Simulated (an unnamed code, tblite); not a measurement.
# The cluster In2As+: spin states and exact exchange

Is the singlet the ground state of the cluster In2As+? Other spin states are computed and compared level by level.

Computed with the unnamed code, Gaussian basis. Level: as each input shows.

Plan: triplet, relaxed (GFN1-xTB, GFN2-xTB, PBE0-D4/def2-TZVP, PBE-D4/def2-TZVP, r2SCAN-D4/def2-TZVP, r2SCAN0-D4/def2-TZVP, B97M-V/def2-TZVP, ωB97X-V/def2-TZVP, CAM-B3LYP-D4/def2-TZVP, BHLYP-D4/def2-TZVP, MP2/def2-TZVP, RPA/def2-TZVP); quintet, relaxed (GFN1-xTB, GFN2-xTB, PBE0-D4/def2-TZVP, PBE-D4/def2-TZVP, r2SCAN-D4/def2-TZVP, r2SCAN0-D4/def2-TZVP, B97M-V/def2-TZVP, ωB97X-V/def2-TZVP, CAM-B3LYP-D4/def2-TZVP, BHLYP-D4/def2-TZVP, MP2/def2-TZVP, RPA/def2-TZVP); broken-symmetry singlet, at the geometry of the singlet (PBE0-D4/def2-TZVP, PBE-D4/def2-TZVP, r2SCAN-D4/def2-TZVP); the singlet's energies come from earlier runs.

4 further runs of the same task are left out: 2 that didn't finish, 2 set aside as unsound or not needed. Runs told in other sessions of the task aren't counted.

## Step 1: The geometry

The singlet was relaxed beforehand with r2SCAN-D4/def2-TZVP. At that level it is the lowest of the isomers that a small search found.

3 atoms, charge 1, spin multiplicity 1.

Atoms are counted from 1 here; the program's logs count them from 0.

Bond lengths: In1–As3 2.504 Å, In2–As3 2.506 Å. Angles: In1–As3–In2 114.6°.

In takes a core potential in the def2 sets. No spin-orbit coupling is included. The ion is computed in the gas phase, without counter-ions or solvent.

## Step 2: Relaxing the triplet

Contents of in.yaml:

```yaml
crystal:
  periodic: [false, false, false]
  atoms:
    - {symbol: In, position_ang: [1.907211, -0.993232, 0.141832]}
    - {symbol: In, position_ang: [-1.605382, 1.279316, 0.658946]}
    - {symbol: As, position_ang: [-0.301829, -0.286084, -0.800769]}
basis:
  gaussian: {orbitals: def2-TZVP}
total_charge: 1
magnetization: {spin_polarized: true, initial_magnetization: 2}
hamiltonian: {xc: r2scan, dispersion: d4}
scf: {lower_state_search: "off"}
output: {orbitals: {seedname: orbitals}}
relax: {f_tol: 0.02, max_steps: 100}
```

Started as:

```sh
$ dft run in.yaml --threads 4 --pin off --events-out ev --progress --plain --max-ram 3916MiB
```

What it wrote (excerpt; [...] marks lines left out):

```text
Functional definition: r2SCAN
  name "r2SCAN"
  cite "Furness, Kaplan, Ning, Perdew & Sun, J. Phys. Chem. Lett. 11, 8208 (2020) doi:10.1021/acs.jpclett.0c02405"
  cite "Furness, Kaplan, Ning, Perdew & Sun, J. Phys. Chem. Lett. 11, 9248 (2020) doi:10.1021/acs.jpclett.0c03077"
  parent r2scan
[...]
1149 factors; their error is unknown
[...]
mean field -71186.82569037 eV, -2616.0675919577 hartree, gradient 5.5e-6 eV, S^2 2.017585; 0 other end points of the search recorded, 0 dependent functions left out
[...]
reference -71186.82570839 eV, -2616.0675926199 hartree; 38, 36 occupied and 110, 112 virtual orbitals, 1149 factors
[...]
relax step   3: F+E_penalty+E_count = -71186.93461664 eV  Δ(F+E_penalty+E_count) = -3.782e-4 eV  max|allowed force component| = 1.008e-2 eV/Å  Δτ_max = 0.0045 Å  (26 SCF iters, accepted)
Total energy: -71186.93463552 eV, -2616.0715956179 hartree
Atom 0 at     1.974493    -1.016420     0.167644 Å, force     0.008843    -0.002721     0.003967 eV/Å
Atom 1 at    -1.646590     1.326000     0.700171 Å, force    -0.005156     0.006386     0.006114 eV/Å
Atom 2 at    -0.327903    -0.309580    -0.867806 Å, force    -0.003687    -0.003665    -0.010081 eV/Å
Dipole moment:     0.156921     0.148123     0.415247 e Å
Checks for a lower state left out: stability, starts, cluster_reference, orbital_swaps, neighbouring_geometries, increment
```

Run time: 4.5 s. Hardware: 4 threads of Intel Xeon 6975P-C, shared host.

Along the way:

```tsv
step	energy from step 1 (eV)	largest force component (eV/Å)
1	0.0000	0.7694
2	-0.0830	0.0463
3	-0.0833	0.0101
```

Distances of close pairs at the start and the end, largest changes first:

```tsv
bond	before (Å)	after (Å)	change (Å)
In1–As3	2.504	2.622	+0.118
In2–As3	2.506	2.622	+0.115
```

## Step 3: Triplet, first pass, PBE0-D4/def2-SVP

start.molden holds the orbitals of an earlier run on this state, given as this run's starting guess.

Contents of in.yaml:

```yaml
crystal:
  periodic: [false, false, false]
  atoms:
    - {symbol: In, position_ang: [1.974493, -1.016420, 0.167644]}
    - {symbol: In, position_ang: [-1.646590, 1.326000, 0.700171]}
    - {symbol: As, position_ang: [-0.327903, -0.309580, -0.867806]}
basis:
  gaussian: {orbitals: def2-SVP, initial_orbitals: start.molden}
total_charge: 1
magnetization: {spin_polarized: true, initial_magnetization: 2}
hamiltonian: {xc: pbe0, dispersion: d4}
output: {orbitals: {seedname: orbitals}}
```

Launched as before.

What it wrote (excerpt; [...] marks lines left out):

```text
Functional definition: PBE0
  name "PBE0"
  cite "Adamo & Barone, J. Chem. Phys. 110, 6158 (1999) doi:10.1063/1.478522"
  cite "Perdew, Burke & Ernzerhof, Phys. Rev. Lett. 77, 3865 (1996) doi:10.1103/PhysRevLett.77.3865"
  parent pbe
[...]
994 factors; integrals over basis functions are off by at most 3.0e-4 eV
[...]
mean field -71168.19064476 eV, -2615.3827666626 hartree, gradient 2.3e-6 eV, S^2 2.018040; 13 other end points of the search recorded, 0 dependent functions left out
reference -71168.19067429 eV, -2615.3827677479 hartree; 38, 36 occupied and 46, 48 virtual orbitals, 994 factors
Total energy: -71168.31959391 eV, -2615.3875054566 hartree
```

It took 11 s on 4 threads of Intel Xeon 6975P-C, shared host.

From the report: HOMO -10.01 eV, LUMO -8.45 eV (over both spins); ⟨S²⟩ 2.018 (pure: 2.00); the next solution that the search met lies 0.001 eV higher.

## Step 4: Triplet, GFN1-xTB

Tight binding, by tblite at 300 K electronic temperature and without a spin-polarisation term:

```python
tblite.interface.Calculator('GFN1-xTB', numbers, positions, charge=1, uhf=2).singlepoint()
```

Energy -136.3905 eV.

## Step 5: Triplet, GFN2-xTB

Tight binding, by tblite at 300 K electronic temperature and without a spin-polarisation term:

```python
tblite.interface.Calculator('GFN2-xTB', numbers, positions, charge=1, uhf=2).singlepoint()
```

Energy -120.0610 eV.

## Step 6: Triplet, PBE0-D4/def2-TZVP

Edit in.yaml of step 3 so:

```diff
@@ -7,3 +7,3 @@
 basis:
-  gaussian: {orbitals: def2-SVP, initial_orbitals: start.molden}
+  gaussian: {orbitals: def2-TZVP, initial_orbitals: start.molden}
 total_charge: 1
@@ -11,2 +11,3 @@
 hamiltonian: {xc: pbe0, dispersion: d4}
+scf: {omitted_lower_state_checks: [starts]}
 output: {orbitals: {seedname: orbitals}}
```

The command is unchanged.

What it wrote (excerpt; [...] marks lines left out):

```text
Functional definition: PBE0
  name "PBE0"
  cite "Adamo & Barone, J. Chem. Phys. 110, 6158 (1999) doi:10.1063/1.478522"
  cite "Perdew, Burke & Ernzerhof, Phys. Rev. Lett. 77, 3865 (1996) doi:10.1103/PhysRevLett.77.3865"
  parent pbe
[...]
1308 factors; integrals over basis functions are off by at most 9.6e-4 eV
[...]
mean field -71176.03767700 eV, -2615.6711397787 hartree, gradient 1.1e-6 eV, S^2 2.015686; 0 other end points of the search recorded, 0 dependent functions left out
reference -71176.03771082 eV, -2615.6711410216 hartree; 38, 36 occupied and 110, 112 virtual orbitals, 1308 factors
Total energy: -71176.16663045 eV, -2615.6758787303 hartree
Checks for a lower state left out: starts
```

Wall time 10 s (4 threads of Intel Xeon 6975P-C, shared host); peak memory 0.63 GiB.

HOMO -10.08 eV, LUMO -8.33 eV (over both spins); ⟨S²⟩ 2.016 (pure: 2.00).

## Step 7: Triplet, PBE-D4/def2-TZVP

Edit in.yaml of step 6 so:

```diff
@@ -10,3 +10,3 @@
 magnetization: {spin_polarized: true, initial_magnetization: 2}
-hamiltonian: {xc: pbe0, dispersion: d4}
+hamiltonian: {xc: pbe, dispersion: d4}
 scf: {omitted_lower_state_checks: [starts]}
```

Launched as before.

What it wrote (excerpt; [...] marks lines left out):

```text
Functional definition: PBE
  name "PBE"
  cite "Perdew, Burke & Ernzerhof, Phys. Rev. Lett. 77, 3865 (1996) doi:10.1103/PhysRevLett.77.3865"
  parent pbe
[...]
1149 factors; their error is unknown
[...]
mean field -71174.61969405 eV, -2615.6190298664 hartree, gradient 2.9e-6 eV, S^2 2.006370; 1 other end points of the search recorded, 0 dependent functions left out
reference -71174.61974109 eV, -2615.6190315952 hartree; 38, 36 occupied and 110, 112 virtual orbitals, 1149 factors
Total energy: -71174.76846422 eV, -2615.6244970693 hartree
Checks for a lower state left out: starts
```

Wall time 8 s (4 threads of Intel Xeon 6975P-C, shared host).

Report: HOMO -9.28 eV, LUMO -9.13 eV (over both spins); ⟨S²⟩ 2.006 (pure: 2.00).

## Step 8: Triplet, r2SCAN-D4/def2-TZVP

Edit in.yaml of step 7 so:

```diff
@@ -10,3 +10,3 @@
 magnetization: {spin_polarized: true, initial_magnetization: 2}
-hamiltonian: {xc: pbe, dispersion: d4}
+hamiltonian: {xc: r2scan, dispersion: d4}
 scf: {omitted_lower_state_checks: [starts]}
```

Launched as before.

What it wrote (excerpt; [...] marks lines left out):

```text
Functional definition: r2SCAN
  name "r2SCAN"
  cite "Furness, Kaplan, Ning, Perdew & Sun, J. Phys. Chem. Lett. 11, 8208 (2020) doi:10.1021/acs.jpclett.0c02405"
  cite "Furness, Kaplan, Ning, Perdew & Sun, J. Phys. Chem. Lett. 11, 9248 (2020) doi:10.1021/acs.jpclett.0c03077"
  parent r2scan
[...]
1149 factors; their error is unknown
[...]
mean field -71186.90914668 eV, -2616.0706589203 hartree, gradient 6.4e-6 eV, S^2 2.019485; 0 other end points of the search recorded, 0 dependent functions left out
reference -71186.90916555 eV, -2616.0706596140 hartree; 38, 36 occupied and 110, 112 virtual orbitals, 1149 factors
Total energy: -71186.93463551 eV, -2616.0715956178 hartree
Checks for a lower state left out: starts
```

It took 5.5 s on 4 threads of Intel Xeon 6975P-C, shared host.

Report: HOMO -9.50 eV, LUMO -8.91 eV (over both spins); ⟨S²⟩ 2.019 (pure: 2.00).

## Step 9: Triplet, r2SCAN0-D4/def2-TZVP

Edit in.yaml of step 8 so:

```diff
@@ -10,3 +10,3 @@
 magnetization: {spin_polarized: true, initial_magnetization: 2}
-hamiltonian: {xc: r2scan, dispersion: d4}
+hamiltonian: {xc: {name: r2SCAN0}, dispersion: d4}
 scf: {omitted_lower_state_checks: [starts]}
```

Launched as before.

What it wrote (excerpt; [...] marks lines left out):

```text
Functional definition: r2SCAN0
  name "r2SCAN0"
  cite "Bursch, Neugebauer, Ehlert & Grimme, J. Chem. Phys. 156, 134105 (2022) doi:10.1063/5.0086040"
  cite "Furness, Kaplan, Ning, Perdew & Sun, J. Phys. Chem. Lett. 11, 8208 (2020) doi:10.1021/acs.jpclett.0c02405"
  cite "Furness, Kaplan, Ning, Perdew & Sun, J. Phys. Chem. Lett. 11, 9248 (2020) doi:10.1021/acs.jpclett.0c03077"
  parent r2scan
[...]
1308 factors; integrals over basis functions are off by at most 9.6e-4 eV
[...]
mean field -71184.65167088 eV, -2615.9876982151 hartree, gradient 8.5e-6 eV, S^2 2.028982; 0 other end points of the search recorded, 0 dependent functions left out
reference -71184.65168557 eV, -2615.9876987547 hartree; 38, 36 occupied and 110, 112 virtual orbitals, 1308 factors
Total energy: -71184.68774884 eV, -2615.9890240554 hartree
Checks for a lower state left out: starts
```

It took 7.5 s on 4 threads of Intel Xeon 6975P-C, shared host; peak memory 0.7 GiB.

HOMO -10.25 eV, LUMO -8.19 eV (over both spins); ⟨S²⟩ 2.029 (pure: 2.00).

## Step 10: Triplet, B97M-V/def2-TZVP

Edit in.yaml of step 9 so:

```diff
@@ -10,3 +10,3 @@
 magnetization: {spin_polarized: true, initial_magnetization: 2}
-hamiltonian: {xc: {name: r2SCAN0}, dispersion: d4}
+hamiltonian: {xc: {name: B97M-V}}
 scf: {omitted_lower_state_checks: [starts]}
```

Same command.

What it wrote (excerpt; [...] marks lines left out):

```text
Functional definition: B97M-V
  name "B97M-V"
  cite "Mardirossian & Head-Gordon, J. Chem. Phys. 142, 074111 (2015) doi:10.1063/1.4907719"
  cite "Becke, J. Chem. Phys. 107, 8554 (1997) doi:10.1063/1.475007"
  cite "Vydrov & Van Voorhis, J. Chem. Phys. 133, 244103 (2010) doi:10.1063/1.3521275"
  # Of w^i u^j: cxij and so on, Table III.
[...]
  gx(w, u) = cx00 + cx01*u + cx02*u^2 + (cx10 + cx11*u)*w
[...]
      + integral(e_c_pw_mod_opposite_spin*gos(b97_w_opposite, b97_u_opposite)) + vv10(b, c)
[...]
1149 factors; their error is unknown
[...]
mean field -71172.11533616 eV, -2615.5269964112 hartree, gradient 9.7e-6 eV, S^2 2.010698; 2 other end points of the search recorded, 0 dependent functions left out
reference -71172.11540405 eV, -2615.5269989065 hartree; 38, 36 occupied and 110, 112 virtual orbitals, 1149 factors
Total energy: -71172.11540405 eV, -2615.5269989065 hartree
Checks for a lower state left out: starts
```

It took 24 s on 4 threads of Intel Xeon 6975P-C, shared host; peak memory 0.58 GiB.

From the report: HOMO -9.40 eV, LUMO -8.96 eV (over both spins); ⟨S²⟩ 2.011 (pure: 2.00); the next solution that the search met lies 0.006 eV higher.

## Step 11: Triplet, ωB97X-V/def2-TZVP

Edit in.yaml of step 10 so:

```diff
@@ -10,3 +10,3 @@
 magnetization: {spin_polarized: true, initial_magnetization: 2}
-hamiltonian: {xc: {name: B97M-V}}
+hamiltonian: {xc: {name: wB97X-V}}
 scf: {omitted_lower_state_checks: [starts]}
```

Same command.

What it wrote (excerpt; [...] marks lines left out):

```text
Functional definition: wB97X-V
  name "wB97X-V"
  cite "Mardirossian & Head-Gordon, Phys. Chem. Chem. Phys. 16, 9904 (2014) doi:10.1039/C3CP54374A"
  cite "Becke, J. Chem. Phys. 107, 8554 (1997) doi:10.1063/1.475007"
  cite "Vydrov & Van Voorhis, J. Chem. Phys. 133, 244103 (2010) doi:10.1063/1.3521275"
[...]
      + integral(e_c_pw_opposite_spin*poly(b97_u_opposite, cos0, cos1)) + vv10(b, c)
[...]
1308 factors; integrals over basis functions are off by at most 9.6e-4 eV
231 factors; integrals over basis functions are off by at most 1.0e-4 eV
[...]
mean field -71176.03980764 eV, -2615.6712180784 hartree, gradient 3.0e-6 eV, S^2 2.025785; 0 other end points of the search recorded, 0 dependent functions left out
reference -71176.03980632 eV, -2615.6712180299 hartree; 38, 36 occupied and 110, 112 virtual orbitals, 1308 factors
Total energy: -71176.03980632 eV, -2615.6712180299 hartree
Checks for a lower state left out: starts
```

Wall time 7 s (4 threads of Intel Xeon 6975P-C, shared host); peak memory 0.82 GiB.

HOMO -12.12 eV, LUMO -6.58 eV (over both spins); ⟨S²⟩ 2.026 (pure: 2.00).

## Step 12: Triplet, CAM-B3LYP-D4/def2-TZVP

Edit in.yaml of step 11 so:

```diff
@@ -10,3 +10,3 @@
 magnetization: {spin_polarized: true, initial_magnetization: 2}
-hamiltonian: {xc: {name: wB97X-V}}
+hamiltonian: {xc: {name: CAM-B3LYP}, dispersion: d4}
 scf: {omitted_lower_state_checks: [starts]}
```

Launched as before.

What it wrote (excerpt; [...] marks lines left out):

```text
Functional definition: CAM-B3LYP
  name "CAM-B3LYP"
  cite "Yanai, Tew & Handy, Chem. Phys. Lett. 393, 51 (2004) doi:10.1016/j.cplett.2004.06.011"
  cite "Iikura, Tsuneda, Yanai & Hirao, J. Chem. Phys. 115, 3540 (2001) doi:10.1063/1.1383587"
  cite "Becke, Phys. Rev. A 38, 3098 (1988) doi:10.1103/PhysRevA.38.3098"
  cite "Lee, Yang & Parr, Phys. Rev. B 37, 785 (1988) doi:10.1103/PhysRevB.37.785"
[...]
1308 factors; integrals over basis functions are off by at most 9.6e-4 eV
306 factors; integrals over basis functions are off by at most 1.3e-4 eV
[...]
mean field -71185.26671767 eV, -2616.0103007676 hartree, gradient 2.4e-6 eV, S^2 2.019926; 0 other end points of the search recorded, 0 dependent functions left out
reference -71185.26683204 eV, -2616.0103049705 hartree; 38, 36 occupied and 110, 112 virtual orbitals, 1308 factors
Total energy: -71185.40852382 eV, -2616.0155120475 hartree
Checks for a lower state left out: starts
```

Run time: 5.5 s. Hardware: 4 threads of Intel Xeon 6975P-C, shared host; peak memory 0.69 GiB.

From the report: HOMO -11.22 eV, LUMO -7.47 eV (over both spins); ⟨S²⟩ 2.020 (pure: 2.00).

(Continued in part 2 of 3.)
